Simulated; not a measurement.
**Computed properties of SnO₂**

SnO₂:
```yaml
crystal:
  lattice:
    - [4.75989, 0.00000, 0.00000]
    - [0.00000, 4.75989, 0.00000]
    - [0.00000, 0.00000, 3.20084]
  atoms:
    - { symbol: Sn, position: [0.00000, 0.00000, 0.00000] }
    - { symbol: Sn, position: [0.50000, 0.50000, 0.50000] }
    - { symbol: O, position: [0.30591, 0.30591, 0.00000] }
    - { symbol: O, position: [0.80591, 0.19409, 0.50000] }
    - { symbol: O, position: [0.19409, 0.80591, 0.50000] }
    - { symbol: O, position: [0.69409, 0.69409, 0.00000] }
```

Space group P4_2/mnm (No. 136), rutile; conventional cell a = 4.7599 Å, b = 4.7599 Å, c = 3.2008 Å, α = 90.00°, β = 90.00°, γ = 90.00°.

Method: r²SCAN in a plane-wave PAW code. The cell and atoms are relaxed at this level. Other levels are named where they apply.

### Cell and energy

```
Property                                                        Value
-----------------------------------------------------  --------------
Volume per atom                                              12.09 Å³
Density                                                    6.90 g/cm³
Formation energy from the elements (no fitted shifts)  -1842 meV/atom
```

### Electronic structure

```
Item                                                                              Result
------------------------------------------------  --------------------------------------
Band gap                                                                1.77 eV (direct)
Valence-band maximum                                                                at Γ
Conduction-band minimum                                                             at Γ
Electron effective mass                           0.19, 0.23, 0.23 mₑ (principal values)
Electron effective mass with spin–orbit coupling  0.19, 0.23, 0.23 mₑ (principal values)
Hole effective mass                                  1.3, 1.3, 1.7 mₑ (principal values)
Hole effective mass with spin–orbit coupling         1.3, 1.3, 1.7 mₑ (principal values)
HSE06 gap on the r²SCAN cell                                                     2.84 eV
Gap with spin–orbit coupling                                                     1.77 eV
```

### Mechanics

```
Property                                                                                                  Value
--------------------------------------------  -----------------------------------------------------------------
Bulk modulus (Birch–Murnaghan fit)                                                                      201 GPa
Pressure derivative B′                                                                                      5.3
Elastic constants (relaxed ions, GPa)         C11 = 254, C12 = 175, C13 = 152, C33 = 438, C44 = 99.5, C66 = 205
Mechanical stability                                                     stable (all eigenvalues of C positive)
Hill bulk and shear moduli                                                                     207 and 98.3 GPa
Young's modulus                                                                                         255 GPa
Poisson's ratio                                                                                            0.30
Debye temperature from the elastic constants                                                              547 K
```

### Dielectric response

```
Property                                                                      Value
--------------------------------------------------------  -------------------------
Electronic dielectric constant ε∞ (DFPT)                  4.00 (xx = yy), 4.35 (zz)
Static dielectric constant ε0 (ions relaxed, cell fixed)  11.9 (xx = yy), 9.58 (zz)
Born charges (a third of the trace)                             Sn +4.27, O -2.14 e
```

### Phonons

```
Quantity                                                            Result
--------------------------------------------------  ----------------------
Highest zone-centre frequency (without LO–TO term)                764 cm⁻¹
Zone-centre stability                               no imaginary mode at Γ
```

### Charges

```
Property                     Value
-------------  -------------------
Bader charges  Sn +2.62, O -1.31 e
```

Measured values beside these (the calculation is for a static lattice, so differences also hold thermal and zero-point effects unless the basis says static lattice):

| quantity | measured | r²SCAN | basis and source |
|---|---|---|---|
| a (Å) | 4.737 | 4.760 | room temperature; as given in Zenji Hiroi, Progress in Solid State Chemistry (2015), arXiv:1503.02262 |
| c (Å) | 3.186 | 3.201 | room temperature; as given in Zenji Hiroi, Progress in Solid State Chemistry (2015), arXiv:1503.02262 |
| ε∞ | 4.06 | 4.12 | temperature not stated; as given in Jiangang He, Cesare Franchini, Journal of Physics Condensed Matter (2017), arXiv:1706.08159 |
| K_Hill (GPa) | 212 | 207 | temperature not stated; as given in Cormac Toher, Corey Oses, Jose J. Plata et al., Physical Review Materials (2017), arXiv:1611.05714 |
| C11 (GPa) | 262 | 254 | temperature not stated; as given in arXiv:1811.08464 |
| C12 (GPa) | 177 | 175 | temperature not stated; as given in arXiv:1811.08464 |
| C13 (GPa) | 156 | 152 | temperature not stated; as given in arXiv:1811.08464 |
| C33 (GPa) | 450 | 438 | temperature not stated; as given in arXiv:1811.08464 |
| C44 (GPa) | 103 | 99.5 | temperature not stated; as given in arXiv:1811.08464 |

The cell was relaxed with r²SCAN under the symmetry of its start. The references are the lowest solids computed at this level, not always the standard phases (solids in place of the gases). Spin–orbit coupling is left out wherever it is not named.

Potentials: the later of the program's two PAW sets.
